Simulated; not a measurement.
# CHNa (triplet): from Hartree-Fock to the top rungs at scale of all distances = 1.963, cc-pVDZ

How much of the correlation energy of CHNa (triplet) does each wave-function method recover here?

Program: an electronic-structure code, Gaussian basis. Level of theory: cc-pVDZ, core rule «outside noble gas», up to 6 orbitals frozen. These are calculated values, not measurements.

To be run: UHF; CCSD(T) on ROHF; CCSD(T) on UHF; BCCD(T) on ROHF; CISD as a restricted active space (open shells left free, so some higher excitations enter); CCSDT(Q) on ROHF; CCSDT(Q) on UHF; CASSCF and MRCISD+Q, 4 electrons in 4 orbitals; CASSCF and NEVPT2, 4 electrons in 4 orbitals; Full CI.

29 further runs of the same task are left out: 16 for a known fault of the program, 10 that didn't finish, 3 set aside as unsound or not needed. Runs told in other sessions of the task aren't counted.

### Step 1. The geometry

The geometry derives from a PBE0/def2-TZVP stationary point (not a proven minimum). All distances are scaled together.

3 atoms, charge 0, spin multiplicity 3.

Atoms are counted from 1 here; the program's logs count them from 0.

No contacts short enough for the rule that draws bonds.

Coordinates:

```xyz
3
charge 0, multiplicity 3
C     0.0000    0.0000    0.7121
Na    0.0000    0.0000   -3.5873
H     0.0000    0.0000    2.8753
```

In the tables R marks a restricted open-shell determinant and U an unrestricted one; 'pair' is the active space of 4 electrons in 4 orbitals; energies count from the table's Hartree-Fock row.

### Step 2. UHF

in.yaml reads:

```yaml
crystal:
  periodic: [false, false, false]
  atoms:
    - {symbol: C, position_ang: [0.000000, 0.000000, 0.712053]}
    - {symbol: Na, position_ang: [0.000000, 0.000000, -3.587349]}
    - {symbol: H, position_ang: [0.000000, 0.000000, 2.875296]}
basis:
  gaussian: {orbitals: cc-pVDZ}
magnetization: {spin_polarized: true, initial_magnetization: 2}
hamiltonian: {xc: hf}
output: {orbitals: {seedname: orbitals}}
```

On the command line:

```console
$ dft run in.yaml --threads 1 --pin off --events-out ev --progress --plain --max-ram 2393MiB
```

Output:

```text
Functional definition: HF
  name "HF"
  cite "Fock, Z. Phys. 61, 126 (1930) doi:10.1007/BF01340294"
  parent pbe
  exchange = exact_x
  correlation = 0
342 factors; integrals over basis functions are off by at most 2.1e-3 eV
mean field evaluation 1: about -5440.9266 eV, gradient 7.6e0 eV
mean field evaluation 2: about -5440.9273 eV, gradient 7.6e0 eV
mean field evaluation 4: about -5441.6712 eV, gradient 1.2e0 eV
mean field evaluation 8: about -5441.7098 eV, gradient 2.8e-1 eV
mean field evaluation 16: about -5443.2712 eV, gradient 8.8e-4 eV
mean field evaluation 32: about -5443.3841 eV, gradient 7.2e-5 eV
mean field evaluation 64: about -5442.5140 eV, gradient 6.9e0 eV
mean field evaluation 96: about -5443.2096 eV, gradient 1.9e0 eV
mean field evaluation 128: about -5442.8051 eV, gradient 3.8e-1 eV
mean field evaluation 160: about -5442.8142 eV, gradient 1.1e-1 eV
mean field evaluation 192: about -5441.5763 eV, gradient 2.5e0 eV
mean field evaluation 224: about -5443.2907 eV, gradient 2.1e0 eV
mean field evaluation 256: about -5442.6338 eV, gradient 5.2e-4 eV
mean field -5443.38411822 eV, -200.0406766862 hartree, gradient 3.7e-6 eV, S^2 2.851689; 16 other end points of the search recorded, 0 dependent functions left out
reference -5443.38411822 eV, -200.0406766862 hartree; 10, 8 occupied and 27, 29 virtual orbitals, 342 factors
Total energy: -5443.38411822 eV, -200.0406766862 hartree
```

Run time: 0.93 s. Hardware: 1 thread of Arm Neoverse V2, shared host.

From the report: ⟨S²⟩ of the determinant 2.852 (pure triplet: 2.00). The determinant of HF (⟨S²⟩ 2.85) is far from a pure spin state, so its energy mixes those of several spin states; that is harmless only where they are near-degenerate.

### Step 3. CCSD(T) on ROHF

Changes to in.yaml since step 2:

```diff
@@ -8,4 +8,4 @@
   gaussian: {orbitals: cc-pVDZ}
-magnetization: {spin_polarized: true, initial_magnetization: 2}
-hamiltonian: {xc: hf}
-output: {orbitals: {seedname: orbitals}}
+magnetization: {spin_polarized: false, initial_magnetization: 2}
+correlation: {method: ccsd_t, electrons: outside_noble_gas}
+output: {forces: true}
```

Same command.

Output, shortened:

```text
Functional definition: HF
  name "HF"
  cite "Fock, Z. Phys. 61, 126 (1930) doi:10.1007/BF01340294"
  parent pbe
[...]
342 factors; integrals over basis functions are off by at most 2.1e-3 eV
[...]
mean field -5441.57705747 eV, -199.9742684284 hartree, gradient 5.1e-6 eV, S^2 2.000000; 17 other end points of the search recorded, 0 dependent functions left out
[...]
determinant -5441.57705747 eV, -199.9742684284 hartree, with singles and doubles -5445.73376737 eV, -200.1270247000 hartree
determinant -5441.47551057 eV, -199.9705366489 hartree, with singles and doubles -5445.37450517 eV, -200.1138220574 hartree
determinant -5440.82561219 eV, -199.9466533241 hartree, with singles and doubles -5443.64159680 eV, -200.0501388496 hartree
determinant -5440.57179738 eV, -199.9373258016 hartree, with singles and doubles -5443.45047682 eV, -200.0431153197 hartree
[...]
unrestricted determinant -5443.38411822 eV, -200.0406766862 hartree, S^2 2.8517
6 core orbitals not correlated: weight in the atoms' cores, before any rotation towards them, 1.000 or more for the frozen orbitals, at most 0.000 for the correlated occupied ones
reference -5441.57705747 eV, -199.9742684284 hartree; 4, 2 occupied and 27, 29 virtual orbitals, 342 factors
second order -2.72177472 eV of doubles, -0.07461543 eV of singles
cycle   1  -4.15136225 eV  change    1.2e-7 eV  update   4.5e-6
[...]
cycle   6  -4.15136238 eV  change    6.3e-7 eV  update   6.3e-7
perturbative correction -0.18908294 eV, -0.0069486700 hartree
[...]
Total energy: -5445.91750279 eV, -200.1337768519 hartree
Atom 0 at     0.000000     0.000000     0.712053 Å, force    -0.000000     0.000000     1.559210 eV/Å
Atom 1 at     0.000000     0.000000    -3.587349 Å, force     0.000000     0.000000     0.009227 eV/Å
Atom 2 at     0.000000     0.000000     2.875296 Å, force     0.000000    -0.000000    -1.568437 eV/Å
Dipole moment:    -0.000000     0.000000    -0.008682 e Å
```

Run time: 4.9 s. Hardware: 1 thread of Arm Neoverse V2, shared host.

From the report: correlation -4.3404 eV; T1 0.067; largest double amplitude 0.19.

### Step 4. CCSD(T) on UHF

Changes to in.yaml since step 3:

```diff
@@ -8,3 +8,3 @@
   gaussian: {orbitals: cc-pVDZ}
-magnetization: {spin_polarized: false, initial_magnetization: 2}
+magnetization: {spin_polarized: true, initial_magnetization: 2}
 correlation: {method: ccsd_t, electrons: outside_noble_gas}
```

Launched as before.

Output, shortened:

```text
Functional definition: HF
  name "HF"
  cite "Fock, Z. Phys. 61, 126 (1930) doi:10.1007/BF01340294"
  parent pbe
[...]
342 factors; integrals over basis functions are off by at most 2.1e-3 eV
[...]
mean field -5443.38411822 eV, -200.0406766862 hartree, gradient 2.2e-6 eV, S^2 2.851689; 34 other end points of the search recorded, 0 dependent functions left out
determinant -5443.38411822 eV, -200.0406766862 hartree, with singles and doubles -5445.68802272 eV, -200.1253436149 hartree
determinant -5443.37843736 eV, -200.0404679185 hartree, with singles and doubles -5445.49456852 eV, -200.1182343042 hartree
determinant -5443.27122013 eV, -200.0365277582 hartree, with singles and doubles -5445.42793314 eV, -200.1157854992 hartree
determinant -5442.86650301 eV, -200.0216546782 hartree, with singles and doubles -5445.39435842 eV, -200.1145516510 hartree
[...]
6 core orbitals not correlated: weight in the atoms' cores, before any rotation towards them, 1.000 or more for the frozen orbitals, at most 0.000 for the correlated occupied ones
reference -5443.38411822 eV, -200.0406766862 hartree; 4, 2 occupied and 27, 29 virtual orbitals, 342 factors
second order -1.53167749 eV of doubles, -0.00000000 eV of singles
cycle   1  -2.37103348 eV  change   -2.4e-6 eV  update   5.8e-6
[...]
cycle  15  -2.37103794 eV  change   -5.1e-8 eV  update   4.6e-8
perturbative correction -0.10120928 eV, -0.0037193723 hartree
[...]
Total energy: -5445.85636544 eV, -200.1315300958 hartree
Atom 0 at     0.000000     0.000000     0.712053 Å, force    -0.000000    -0.000000     1.696256 eV/Å
Atom 1 at     0.000000     0.000000    -3.587349 Å, force    -0.000000    -0.000000     0.000400 eV/Å
Atom 2 at     0.000000     0.000000     2.875296 Å, force    -0.000000     0.000000    -1.696656 eV/Å
Dipole moment:     0.000000     0.000000     0.015352 e Å
```

It took 8.5 s on 1 thread of Arm Neoverse V2, shared host.

From the report: ⟨S²⟩ of the determinant 2.852 (pure triplet: 2.00); correlation -2.4722 eV; T1 0.067; largest double amplitude 0.20. The determinant of CCSD(T) (⟨S²⟩ 2.85) is far from a pure spin state, so its energy mixes those of several spin states; high orders of coupled cluster remove much of that, low ones don't.

### Step 5. BCCD(T) on ROHF

Changes to in.yaml since step 4:

```diff
@@ -8,4 +8,3 @@
   gaussian: {orbitals: cc-pVDZ}
-magnetization: {spin_polarized: true, initial_magnetization: 2}
-correlation: {method: ccsd_t, electrons: outside_noble_gas}
-output: {forces: true}
+magnetization: {spin_polarized: false, initial_magnetization: 2}
+correlation: {method: bccd_t, electrons: outside_noble_gas}
```

Same command.

Output, shortened:

```text
Functional definition: HF
  name "HF"
  cite "Fock, Z. Phys. 61, 126 (1930) doi:10.1007/BF01340294"
  parent pbe
[...]
342 factors; integrals over basis functions are off by at most 2.1e-3 eV
[...]
mean field -5441.57705747 eV, -199.9742684284 hartree, gradient 5.1e-6 eV, S^2 2.000000; 17 other end points of the search recorded, 0 dependent functions left out
[...]
determinant -5441.57705747 eV, -199.9742684284 hartree, with singles and doubles -5445.73376737 eV, -200.1270247000 hartree
determinant -5441.47551057 eV, -199.9705366489 hartree, with singles and doubles -5445.37450517 eV, -200.1138220574 hartree
determinant -5440.82561219 eV, -199.9466533241 hartree, with singles and doubles -5443.64159680 eV, -200.0501388496 hartree
determinant -5440.57179738 eV, -199.9373258016 hartree, with singles and doubles -5443.45047682 eV, -200.0431153197 hartree
[...]
determinant -5441.47551057 eV, -199.9705366489 hartree, with singles and doubles -5445.43032701 eV, -200.1158734722 hartree
[...]
determinant -5441.20112946 eV, -199.9604533291 hartree, with singles and doubles -5445.71352130 eV, -200.1262806705 hartree
determinant -5441.20112946 eV, -199.9604533291 hartree, with singles and doubles -5445.72637689 eV, -200.1267531049 hartree
unrestricted determinant -5443.38411822 eV, -200.0406766862 hartree, S^2 2.8517
6 core orbitals not correlated: weight in the atoms' cores, before any rotation towards them, 1.000 or more for the frozen orbitals, at most 0.000 for the correlated occupied ones
reference -5441.57705747 eV, -199.9742684284 hartree; 4, 2 occupied and 27, 29 virtual orbitals, 342 factors
second order -2.72177472 eV of doubles, -0.07461543 eV of singles
cycle   1  -4.17817976 eV  change   -2.7e-2 eV  update   4.3e-2
[...]
cycle  20  -4.17832969 eV  change    2.7e-6 eV  update   7.3e-6
perturbative correction -0.13079701 eV, -0.0048067016 hartree
Total energy: -5445.88618417 eV, -200.1326259139 hartree
```

It took 4.4 s on 1 thread of Arm Neoverse V2, shared host.

From the report: correlation -4.3091 eV; largest double amplitude 0.21.

### Step 6. CISD as a restricted active space (open shells left free, so some higher excitations enter)

Changes to in.yaml since step 5:

```diff
@@ -9,2 +9,2 @@
 magnetization: {spin_polarized: false, initial_magnetization: 2}
-correlation: {method: bccd_t, electrons: outside_noble_gas}
+correlation: {active_space: {ras: {orbitals: [2, 2, 27], electrons: 6, max_holes: 2, max_particles: 2}, fixed_orbitals: true}}
```

Launched as before.

Output:

```text
Functional definition: HF
  name "HF"
  cite "Fock, Z. Phys. 61, 126 (1930) doi:10.1007/BF01340294"
  parent pbe
  exchange = exact_x
  correlation = 0
342 factors; integrals over basis functions are off by at most 2.1e-3 eV
mean field evaluation 1: about -5440.8156 eV, gradient 8.5e0 eV
mean field evaluation 2: about -5440.8167 eV, gradient 8.5e0 eV
mean field evaluation 4: about -5440.8495 eV, gradient 9.7e0 eV
mean field evaluation 8: about -5441.5556 eV, gradient 1.6e0 eV
mean field evaluation 16: about -5441.5771 eV, gradient 5.1e-6 eV
mean field evaluation 32: about -5441.5765 eV, gradient 2.9e-1 eV
mean field evaluation 64: about -5441.4389 eV, gradient 1.5e0 eV
mean field evaluation 96: about -5440.6025 eV, gradient 4.5e-1 eV
mean field evaluation 128: about -5438.7863 eV, gradient 6.2e0 eV
mean field -5441.57705747 eV, -199.9742684284 hartree, gradient 5.1e-6 eV, S^2 2.000000; 9 other end points of the search recorded, 0 dependent functions left out
reference -5441.57705747 eV, -199.9742684284 hartree; 10, 8 occupied and 27, 29 virtual orbitals, 342 factors
state -5445.49897724 eV, -200.1183963216 hartree
Total energy: -5445.49897724 eV, -200.1183963216 hartree
```

Run time: 1.2 s. Hardware: 1 thread of Arm Neoverse V2, shared host.

From the report: 8,248 determinants.

### Step 7. CCSDT(Q) on ROHF

Changes to in.yaml since step 6:

```diff
@@ -9,2 +9,2 @@
 magnetization: {spin_polarized: false, initial_magnetization: 2}
-correlation: {active_space: {ras: {orbitals: [2, 2, 27], electrons: 6, max_holes: 2, max_particles: 2}, fixed_orbitals: true}}
+correlation: {method: ccsdt_q, electrons: outside_noble_gas}
```

The command is unchanged.

Output, shortened:

```text
Functional definition: HF
  name "HF"
  cite "Fock, Z. Phys. 61, 126 (1930) doi:10.1007/BF01340294"
  parent pbe
[...]
647 factors; integrals over basis functions are off by at most 1.2e-7 eV
[...]
mean field -5441.57708934 eV, -199.9742695999 hartree, gradient 5.2e-6 eV, S^2 2.000000; 17 other end points of the search recorded, 0 dependent functions left out
[...]
determinant -5441.57708934 eV, -199.9742695999 hartree, with singles and doubles -5445.73379895 eV, -200.1270258603 hartree
determinant -5441.47558275 eV, -199.9705393014 hartree, with singles and doubles -5445.37456123 eV, -200.1138241177 hartree
determinant -5440.82567442 eV, -199.9466556108 hartree, with singles and doubles -5443.64155995 eV, -200.0501374953 hartree
determinant -5440.57183157 eV, -199.9373270582 hartree, with singles and doubles -5443.45048154 eV, -200.0431154933 hartree
[...]
determinant -5441.47558275 eV, -199.9705393014 hartree, with singles and doubles -5445.43039935 eV, -200.1158761308 hartree
determinant -5441.20115807 eV, -199.9604543805 hartree, with singles and doubles -5445.71355975 eV, -200.1262820836 hartree
determinant -5441.20115807 eV, -199.9604543805 hartree, with singles and doubles -5445.72641061 eV, -200.1267543441 hartree
unrestricted determinant -5443.38414734 eV, -200.0406777563 hartree, S^2 2.8517
6 core orbitals not correlated: weight in the atoms' cores, before any rotation towards them, 1.000 or more for the frozen orbitals, at most 0.000 for the correlated occupied ones
reference -5441.57708934 eV, -199.9742695999 hartree; 4, 2 occupied and 27, 29 virtual orbitals, 647 factors
second order -2.72181567 eV of doubles, -0.07461507 eV of singles
cycle   1  -3.45877372 eV  change   -6.6e-1 eV  update   1.2e-1
[...]
cycle  33  -4.37644552 eV  change   -8.9e-8 eV  update   2.6e-7
perturbative correction -0.00554547 eV, -0.0002037924 hartree
Total energy: -5445.95908034 eV, -200.1353047988 hartree
```

Run time: 10 s. Hardware: 1 thread of Arm Neoverse V2, shared host.

From the report: correlation -4.3820 eV; T1 0.057; largest double amplitude 0.21.

(Part 1 of 2 ends here.)
